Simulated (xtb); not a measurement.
Job for xtb: GFN2-xTB on CF4 (SMILES FC(F)(F)F), a point of a bond scan (R = 1.989 Å).

```
$ xtb mol.xyz --gfn 2 --sp --chrg 0 --uhf 0
5

F     -0.07631963    -1.55349582    -1.23981027
C      0.00000000     0.00000000    -0.00000000
F     -0.13658898     1.12376048    -0.69055263
F     -0.97996452    -0.09483379     0.88827541
F      1.16743325     0.00673719     0.62881741
```

The head of its log:

```
[...]
           -------------------------------------------------
          |                Calculation Setup                |
           -------------------------------------------------



molecular fragmentation (1/2 indicates fragments):
12222
# atoms in fragment 1/2:     1     4
 fragment masses (1/2) :       19.00       69.01
CMA distance (Bohr)    :   4.449
constraining FC (au)   :  0.0500

           -------------------------------------------------
          |                 G F N 2 - x T B                 |
           -------------------------------------------------

        Reference                      10.1021/acs.jctc.8b01176
      * Hamiltonian:
        H0-scaling (s, p, d)           1.850000    2.230000    2.230000
        zeta-weighting                 0.500000
      * Dispersion:
        s8                             2.700000
        a1                             0.520000
        a2                             5.000000
        s9                             5.000000
      * Repulsion:
        kExp                           1.500000    1.000000
        rExp                           1.000000
      * Coulomb:
        alpha                          2.000000
        third order                    shell-resolved
        anisotropic                    true
        a3                             3.000000
        a5                             4.000000
        cn-shift                       1.200000
        cn-exp                         4.000000
        max-rad                        5.000000


          ...................................................
          :                      SETUP                      :
          :.................................................:
          :  # basis functions                  20          :
          :  # atomic orbitals                  20          :
          :  # shells                           10          :
          :  # electrons                        32          :
          :  max. iterations                   250          :
          :  Hamiltonian                  GFN2-xTB          :
          :  restarted?                      false          :
          :  GBSA solvation                  false          :
          :  PC potential                    false          :
          :  electronic temp.          300.0000000     K    :
          :  accuracy                    1.0000000          :
          :  -> integral cutoff          0.2500000E+02      :
          :  -> integral neglect         0.1000000E-07      :
          :  -> SCF convergence          0.1000000E-05 Eh   :
          :  -> wf. convergence          0.1000000E-03 e    :
          :  Broyden damping             0.4000000          :
          :  net charge                          0          :
          :  unpaired electrons                  0          :
          ...................................................

 iter      E             dE          RMSdq      gap      omega  full diag
   1    -20.9197861 -0.209198E+02  0.519E+00    4.14       0.0  T
   2    -20.9369800 -0.171938E-01  0.490E+00    1.71       1.0  T
```

Question: Predict the final total energy.

Answer: -20.9841 hartree.
